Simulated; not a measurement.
LiTaO₃ in space group R3c (No. 161; Li on 6a, Ta on 6a, O on 18b), r²SCAN (plane waves, PAW), all energies at zero smearing, with the estimated change up to a 700 eV cutoff added, with one set of potentials and settings (totals compare only within such a set). Cell of 10 atoms (2 Li, 2 Ta, 6 O): -23726.090 eV.

```json
[
 {"element": "Li", "reference phase": "Fm-3m, 1 atoms in the cell", "E (eV/atom)": "-205.1371"},
 {"element": "Ta", "reference phase": "Im-3m, 1 atoms in the cell", "E (eV/atom)": "-9945.1755"},
 {"element": "O", "reference phase": "C2/m, 4 atoms in the cell, spin-polarised", "E (eV/atom)": "-566.0346"}
]
```

Formation energy per atom, worked out: (-23726.090 − 2×(-205.1371) − 2×(-9945.1755) − 6×(-566.0346))/10 = -2.926 eV/atom (-282 kJ per mol of atoms), at 0 K, without zero-point energy or fitted corrections.

Measured, for comparison: ΔH_f (eV/atom) -2.94 [room temperature; 298 K; as given in Amanda Wang, Ryan Kingsbury, Matthew McDermott et al., Scientific Reports (2021), doi:10.1038/s41598-021-94550-5] against -2.93. The calculation is for a static lattice.

The r²SCAN relaxation kept the symmetry of its start; of distortions, only those at the zone centre were tested. The run is not spin-polarised. The references are the lowest solids computed at this level, not always the standard phases (solids in place of the gases). Spin–orbit coupling is left out wherever it is not named.

Potentials: the earlier of the program's two PAW sets. The files were generated under PBE; for other functionals the program regenerates the frozen cores, and for LDA and PBEsol the local potential too.
